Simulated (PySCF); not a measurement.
PySCF input (M06-L/def2-TZVPD):

```python
from pyscf import gto, scf, dft

mol = gto.M(
    atom='''
    C     1.48923700    0.70079263    0.00925021
    C    -0.03929376    0.78325927    0.00066342
    S    -0.85165386   -0.85211429   -0.00580082
    H    -0.35574310    1.36679086    0.87704767
    H    -0.34577701    1.36877731   -0.87793506
    H     1.96495899    1.69625100    0.01307846
    H     1.82668773    0.14785365    0.88999214
    H     1.83667574    0.14984447   -0.86885190
    ''',
    basis='def2-tzvpd',
    charge=-1,
    spin=0,
    verbose=4,
)

mf = dft.RKS(mol, xc='m06l').density_fit(auxbasis='def2-universal-jkfit')
mf.grids.level = 4
mf.conv_tol = 1e-9
mf.max_cycle = 100
mf.max_memory = 1500
mf.kernel()
if not mf.converged:
    mf = mf.newton()
    mf.kernel(mf.make_rdm1())
mf.analyze()
```

Output:

```
PySCF version 2.14.0

[INPUT] verbose = 4
[INPUT] num. atoms = 8
[INPUT] num. electrons = 34
[INPUT] charge = -1
[INPUT] spin (= nelec alpha-beta = 2S) = 0
[INPUT] symmetry False subgroup None
[INPUT] Mole.unit = angstrom
[INPUT] Symbol           X                Y                Z      unit          X                Y                Z       unit  Magmom
[INPUT]  1 C      1.489237000000   0.700792630000   0.009250210000 AA    2.814250064569   1.324306140814   0.017480363495 Bohr   0.0
[INPUT]  2 C     -0.039293760000   0.783259270000   0.000663420000 AA   -0.074254444804   1.480145504827   0.001253682106 Bohr   0.0
[INPUT]  3 S     -0.851653860000  -0.852114290000  -0.005800820000 AA   -1.609392548329  -1.610262634928  -0.010961961098 Bohr   0.0
[INPUT]  4 H     -0.355743100000   1.366790860000   0.877047670000 AA   -0.672257029704   2.582860394959   1.657379894488 Bohr   0.0
[INPUT]  5 H     -0.345777010000   1.368777310000  -0.877935060000 AA   -0.653423849071   2.586614241419  -1.659056818554 Bohr   0.0
[INPUT]  6 H      1.964958990000   1.696251000000   0.013078460000 AA    3.713234337102   3.205449828520   0.024714707531 Bohr   0.0
[INPUT]  7 H      1.826687730000   0.147853650000   0.889992140000 AA    3.451939524803   0.279402905017   1.681841397616 Bohr   0.0
[INPUT]  8 H      1.836675740000   0.149844470000  -0.868851900000 AA    3.470814128233   0.283165009581  -1.641892133808 Bohr   0.0

nuclear repulsion = 97.3624242491451
number of shells = 67
number of NR pGTOs = 231
number of NR cGTOs = 165
basis = def2-tzvpd
ecp = {}

******** <class 'pyscf.df.df_jk.DFRKS'> ********
method = DFRKS
initial guess = minao
damping factor = 0
level_shift factor = 0
DIIS = <class 'pyscf.scf.diis.CDIIS'>
diis_start_cycle = 1
diis_space = 8
diis_damp = 0
SCF conv_tol = 1e-09
SCF conv_tol_grad = None
SCF max_cycles = 100
direct_scf = False
XC library pyscf.dft.libxc version 7.1.2
    S. Lehtola, C. Steigemann, M. J. T. Oliveira, and M. A. L. Marques,  SoftwareX 7, 1–5 (2018)
XC functionals = m06l
    Y. Zhao and D. G. Truhlar,  J. Chem. Phys. 125, 194101 (2006)
    Y. Zhao and D. G. Truhlar,  J. Chem. Phys. 125, 194101 (2006)
    Y. Zhao and D. G. Truhlar,  Theor. Chem. Acc. 120, 215 (2008)
radial grids:
    Treutler-Ahlrichs [JCP 102, 346 (1995); DOI:10.1063/1.469408] (M4) radial grids

becke partition: Becke, JCP 88, 2547 (1988); DOI:10.1063/1.454033
pruning grids: <function nwchem_prune>
grids dens level: 4
symmetrized grids: False
atomic radii adjust function: <function treutler_atomic_radii_adjust>
small_rho_cutoff = 0
Set gradient conv threshold to 3.16228e-05
Initial guess from minao.
tot grids = 164448
init E= -477.32336092894
  HOMO = -0.264935809276685  LUMO = -0.0321763654243021  gap/eV = 6.33371
cycle= 1 E= -477.335417084429  delta_E= -0.0121  |g|= 0.563  |ddm|= 3.59
[...]
cycle= 13 E= -477.458443645889  delta_E= -2.11e-10  |g|= 8.27e-06  |ddm|= 0.000369
  HOMO = 0.0410689247297272  LUMO = 0.149963321345135  gap/eV = 2.96317
Extra cycle  E= -477.458443645884  delta_E= 4.32e-12  |g|= 9.9e-06  |ddm|= 0.000152
converged SCF energy = -477.458443645884
**** SCF Summaries ****
Total Energy =                        -477.458443645884472
Nuclear Repulsion Energy =              97.362424249145107
One-electron Energy =                 -856.655042235760902
Two-electron Energy =                  281.834174340731295
Two-electron Coulomb Energy =          320.453208077117097
DFT Exchange-Correlation Energy =      -38.619033736385809
HOMO-LUMO gap [eV] =                     2.963167461716840
**** MO energy ****
MO #1   energy= -88.2383800206203  occ= 2
MO #2   energy= -9.87972689835154  occ= 2
MO #3   energy= -9.87501371977991  occ= 2
MO #4   energy= -7.59914318174631  occ= 2
MO #5   energy= -5.51176973303341  occ= 2
MO #6   energy= -5.50288128115416  occ= 2
MO #7   energy= -5.50270942368015  occ= 2
MO #8   energy= -0.552439244027166 occ= 2
MO #9   energy= -0.431161263866787 occ= 2
MO #10  energy= -0.332722443843345 occ= 2
MO #11  energy= -0.233485802773214 occ= 2
MO #12  energy= -0.212551723642345 occ= 2
MO #13  energy= -0.162741301189998 occ= 2
MO #14  energy= -0.143552600840513 occ= 2
MO #15  energy= -0.0825529506304186 occ= 2
MO #16  energy= 0.0389534440954689 occ= 2
MO #17  energy= 0.0410689247297272 occ= 2
MO #18  energy= 0.149963321345135  occ= 0
MO #19  energy= 0.159851100603138  occ= 0
MO #20  energy= 0.176169044097822  occ= 0
MO #21  energy= 0.179933688429302  occ= 0
MO #22  energy= 0.196912776938377  occ= 0
MO #23  energy= 0.217657135325592  occ= 0
MO #24  energy= 0.246070240144701  occ= 0
MO #25  energy= 0.248726937284491  occ= 0
MO #26  energy= 0.257634937721575  occ= 0
MO #27  energy= 0.267445424040305  occ= 0
MO #28  energy= 0.270578504147304  occ= 0
MO #29  energy= 0.296020287616405  occ= 0
MO #30  energy= 0.300524625921167  occ= 0
MO #31  energy= 0.323340479416833  occ= 0
MO #32  energy= 0.328820481778011  occ= 0
MO #33  energy= 0.345524361120073  occ= 0
MO #34  energy= 0.345686355128423  occ= 0
MO #35  energy= 0.347803957981259  occ= 0
MO #36  energy= 0.369088476279512  occ= 0
MO #37  energy= 0.382441664933588  occ= 0
MO #38  energy= 0.385708690002583  occ= 0
MO #39  energy= 0.389127707228594  occ= 0
MO #40  energy= 0.403405934326042  occ= 0
MO #41  energy= 0.404458674359376  occ= 0
MO #42  energy= 0.418171443237533  occ= 0
MO #43  energy= 0.428905804427998  occ= 0
MO #44  energy= 0.43158509647024   occ= 0
MO #45  energy= 0.441350785339468  occ= 0
MO #46  energy= 0.458773850630468  occ= 0
MO #47  energy= 0.458944667923987  occ= 0
MO #48  energy= 0.465149992192342  occ= 0
MO #49  energy= 0.473504545243309  occ= 0
MO #50  energy= 0.479349170266082  occ= 0
MO #51  energy= 0.522629943479821  occ= 0
MO #52  energy= 0.532639763026667  occ= 0
MO #53  energy= 0.535040959624717  occ= 0
MO #54  energy= 0.554438114211714  occ= 0
MO #55  energy= 0.555456207935372  occ= 0
MO #56  energy= 0.558399312807731  occ= 0
MO #57  energy= 0.567137692086143  occ= 0
MO #58  energy= 0.58426431772214   occ= 0
MO #59  energy= 0.58866035736442   occ= 0
MO #60  energy= 0.604450243373855  occ= 0
MO #61  energy= 0.607640550272655  occ= 0
MO #62  energy= 0.639508590340093  occ= 0
MO #63  energy= 0.679067591194737  occ= 0
MO #64  energy= 0.728242557446182  occ= 0
MO #65  energy= 0.736506395426105  occ= 0
MO #66  energy= 0.747153732711396  occ= 0
MO #67  energy= 0.755275809904374  occ= 0
MO #68  energy= 0.790291867913613  occ= 0
MO #69  energy= 0.803141326844731  occ= 0
MO #70  energy= 0.82095175909138   occ= 0
MO #71  energy= 0.830983685959491  occ= 0
MO #72  energy= 0.83570623912343   occ= 0
MO #73  energy= 0.841227056273707  occ= 0
MO #74  energy= 0.856073529672938  occ= 0
MO #75  energy= 0.856521399836256  occ= 0
MO #76  energy= 0.858728724472641  occ= 0
MO #77  energy= 0.900445013355309  occ= 0
MO #78  energy= 0.921822496012434  occ= 0
MO #79  energy= 0.939483608228397  occ= 0
MO #80  energy= 0.970380870640895  occ= 0
MO #81  energy= 1.03727440337949   occ= 0
MO #82  energy= 1.08317935730302   occ= 0
MO #83  energy= 1.10139016971582   occ= 0
MO #84  energy= 1.15264880745548   occ= 0
MO #85  energy= 1.18405275736864   occ= 0
MO #86  energy= 1.31901160521477   occ= 0
MO #87  energy= 1.33408122572752   occ= 0
MO #88  energy= 1.35925157460573   occ= 0
MO #89  energy= 1.36532532395045   occ= 0
MO #90  energy= 1.43415916128984   occ= 0
MO #91  energy= 1.46667918225266   occ= 0
MO #92  energy= 1.48308968513745   occ= 0
MO #93  energy= 1.78453524755605   occ= 0
MO #94  energy= 1.86635975809152   occ= 0
MO #95  energy= 1.89448297471663   occ= 0
MO #96  energy= 1.89657673074496   occ= 0
MO #97  energy= 1.90613872293905   occ= 0
MO #98  energy= 1.92008422040208   occ= 0
MO #99  energy= 1.95323963267151   occ= 0
MO #100 energy= 1.95633723642827   occ= 0
MO #101 energy= 1.97180258052134   occ= 0
MO #102 energy= 1.97575901329265   occ= 0
MO #103 energy= 1.98869571235512   occ= 0
MO #104 energy= 1.9919629105952    occ= 0
MO #105 energy= 2.02555225802985   occ= 0
MO #106 energy= 2.03468639830206   occ= 0
MO #107 energy= 2.04558839141283   occ= 0
[...]
```
